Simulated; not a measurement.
Input file for the program:

Input:
```yaml
crystal:
  lattice:
    - [0.0, 3.0931866485, 3.0931866485]
    - [3.0931866485, 0.0, 3.0931866485]
    - [3.0931866485, 3.0931866485, 0.0]
  atoms:
    - { symbol: In, position: [0.0, 0.0, 0.0] }
    - { symbol: As, position: [0.75, 0.75, 0.75] }
kpoints:
  mp_grid: { grid: [11, 11, 11] }
  band_path:
    path:
      - [[0.0, 0.0, 0.0], [0.5, 0.0, 0.5], [0.625, 0.25, 0.625]]  # Γ-X-U
      - [[0.375, 0.375, 0.75], [0.0, 0.0, 0.0], [0.5, 0.5, 0.5], [0.5, 0.25, 0.75], [0.5, 0.0, 0.5]]  # K-Γ-L-W-X
    npoints: 18
basis: { xc_grid: 2 }
hamiltonian:
  xc: pbe
  pseudopotentials: { paw: { folder: ./paw }, kind: paw }
scf:
  n_extra_bands: 8
  convergence: { dr2_threshold: 0.0000000001 }
  occupations: { method: gaussian, width: 0.05 }
checkpoint: { write: metal.run }
output:
  forces: true
  stress: true
  eigenvalues: true
  cutoff_correction: 700 eV
  dos:
    e_range: [-15.0, 12.0]
    de: 0.05
    nscf_kmesh: { grid: [17, 17, 17] }
    projected: { site_lists: { cell: [As, In] } }
```

Output (shortened):

```
Pseudopotential: In, paw, valence charge 13
Pseudopotential: As, paw, valence charge 15
Functional definition: PBE
Crystal: 2 atoms, lattice volume = 59.190 Å³
Basis set: ecut = 420 eV, 1139 PW (Γ), exchange–correlation on 60×60×60 points (8 copies of the dense FFT grid, shifted against one another)
Bands: 22, of which v1, the nominal top of the filled ones, is band 14 counted from 1 (13 counted from 0)
Symmetry: 24 space group operations
Space group: F-43m (ITA 216), of the structure as read, at distance tolerance 3.9e-5 Å
k-points: 56 of 1331 (time reversal used)
SCF iter   1: F=—  HF=-10454.603835 eV  |F-HF|=—  |Δ(HF+E_count)|=         —  Δρ=2.76e-2  dr2=3.62e-1  ethr=3.10e-3  ⟨swp⟩=6.0  Hψ=6231  notcnv=0  defer=1
preconditioner: auto → none
SCF iter   2: F=—  HF=-10454.551476 eV  |F-HF|=—  |Δ(HF+E_count)|=   5.24e-2  Δρ=1.26e-2  dr2=6.91e-2  ethr=1.29e-3  ⟨swp⟩=2.0  Hψ=1939  notcnv=0  defer=187
SCF iter   3: F=—  HF=-10454.546114 eV  |F-HF|=—  |Δ(HF+E_count)|=   5.36e-3  Δρ=1.91e-3  dr2=4.56e-3  ethr=2.47e-4  ⟨swp⟩=2.7  Hψ=1890  notcnv=0  defer=187
SCF iter   4: F=—  HF=-10454.544585 eV  |F-HF|=—  |Δ(HF+E_count)|=   1.53e-3  Δρ=6.35e-4  dr2=1.44e-4  ethr=1.63e-5  ⟨swp⟩=2.0  Hψ=2086  notcnv=0  defer=187
SCF iter   5: F=—  HF=-10454.544603 eV  |F-HF|=—  |Δ(HF+E_count)|=   1.79e-5  Δρ=2.32e-4  dr2=1.25e-5  ethr=5.13e-7  ⟨swp⟩=2.1  Hψ=1587  notcnv=0  defer=187
SCF iter   6: F=—  HF=-10454.544618 eV  |F-HF|=—  |Δ(HF+E_count)|=   1.42e-5  Δρ=4.89e-5  dr2=1.52e-6  ethr=4.46e-8  ⟨swp⟩=2.6  Hψ=1692  notcnv=0  defer=187
SCF iter   7: F=—  HF=-10454.544617 eV  |F-HF|=—  |Δ(HF+E_count)|=   6.26e-7  Δρ=7.16e-6  dr2=2.45e-8  ethr=5.44e-9  ⟨swp⟩=2.0  Hψ=1835  notcnv=0  defer=187
SCF iter   8: F=—  HF=-10454.544617 eV  |F-HF|=—  |Δ(HF+E_count)|=   4.00e-8  Δρ=1.41e-6  dr2=1.01e-9  ethr=8.74e-11  ⟨swp⟩=2.0  Hψ=1830  notcnv=0  defer=187
SCF iter   9: F=-10454.544617 eV  HF=-10454.544617 eV  |F-HF|=3.09e-11  |Δ(HF+E_count)|=   1.74e-9  Δρ=1.64e-7  dr2=2.65e-11  ethr=1.00e-12  ⟨swp⟩=10.1  Hψ=6343  notcnv=0
SCF 1 converged in 9 iterations: F = -10454.544617 eV  dr2 = 2.65e-11
NSCF: frozen V_eff on 110 k-points
NSCF: frozen V_eff on 165 k-points
SCF converged after 9 iterations
Free energy (F): -10454.544617 eV
Harris-Foulkes:  -10454.544617 eV  (|F-HF|=3.09e-11)
Internal energy: -10454.544557 eV  (E = F + TS)
E sigma→0 (E₀):  -10454.544587 eV
Entropy (-TS):   -0.000060 eV (-0.030 meV/atom)
Estimated correction to a cutoff of 700 eV: -0.001488 eV
Fermi energy:    6.820771 eV
--- Per-component energies (eV) ---
  E_band       = -337.529933
  E_kinetic    = 315.102680
  E_local      = -3568.460042  (includes V_loc(G=0)·N_el)
  E_nonlocal   = -66.224211
  E_hartree    = 1767.150462
  E_xc         = -212.587855
  E_vxc        = -162.138887  (∫ρ·V_xc dr)
  E_paw        = -6223.170016  (= ΣΔE_a)
  E_vpaw       = -390.110351  (= ΣTr[D̂ρ^β])
  E_aug_tail   = 0.000164  (compensation charges beyond the density's cutoff)
  E_ewald      = -2466.355739
  E_smearing   = -0.000060  (= −TS)
  E_closure    =  0.000000  (closes the sum)
  Σ components = -10454.544617   (vs F -10454.544617, Δ=0.00e0)
  [band-id]    e_kinetic+e_local+e_nonlocal+2·e_hartree+e_vxc+e_vpaw+e_augmentation_tail = -337.529722   (vs E_band -337.529933, Δ=2.11e-4)
--- Forces (eV/Å), atoms counted from 1 ---
  atom   1  In     0.00000000     0.00000000     0.00000000
  atom   2  As     0.00000000     0.00000000     0.00000000
  max |Σ_I F_I| component: 1.71e-16 eV/Å
--- Stress (GPa, compression-positive) ---
        0.007116       0.000000       0.000000
        0.000000       0.007116       0.000000
        0.000000       0.000000       0.007116
  P = ⅓ Tr σ = 0.0071 GPa (0.071 kbar)
--- Band table (eV; the first three rows and the last of 56) ---
  k-point 0: bands = ["-28.1047", "-28.1047", "-28.1047", "-28.0988", "-28.0988", "-7.4558", "-7.4558", "-7.4558", "-7.3563", "-7.3563", "-4.6392", "6.2618", "6.8050", "6.8050", "6.8050", "10.6870", "10.6870", "10.6870", "14.0892", "16.3506", "16.3506", "17.1439"]
  k-point 1: bands = ["-28.1047", "-28.1047", "-28.1047", "-28.0988", "-28.0988", "-7.4639", "-7.4533", "-7.4533", "-7.3563", "-7.3563", "-4.5633", "5.3233", "6.7098", "6.7098", "7.4866", "10.7069", "10.8316", "10.8316", "14.5695", "15.7620", "15.7620", "16.7736"]
  k-point 2: bands = ["-28.1047", "-28.1047", "-28.1047", "-28.0988", "-28.0988", "-7.4848", "-7.4469", "-7.4469", "-7.3561", "-7.3561", "-4.3461", "4.1026", "6.4839", "6.4839", "7.8809", "11.1085", "11.1500", "11.1500", "15.2240", "15.2933", "15.2933", "16.7725"]
  k-point 55: bands = ["-28.1047", "-28.1046", "-28.1043", "-28.0988", "-28.0986", "-7.5785", "-7.4168", "-7.3981", "-7.3679", "-7.3494", "-2.8899", "1.3950", "3.9792", "4.4762", "10.3097", "11.1497", "11.8927", "13.0630", "15.7668", "17.5557", "18.5581", "19.1173"]
```

Cost: roughly 20 core-seconds on shared cores.

The PBE relaxation kept the symmetry of its start. The measured gap is 0.44 eV (E0, Γ; static lattice; as given in arXiv:2302.06325), which this level misses. Scalar-relativistic: spin–orbit coupling is off unless named, which matters more the heavier the elements.

Potentials: the earlier of the program's two PAW sets.

The program is a plane-wave DFT code.
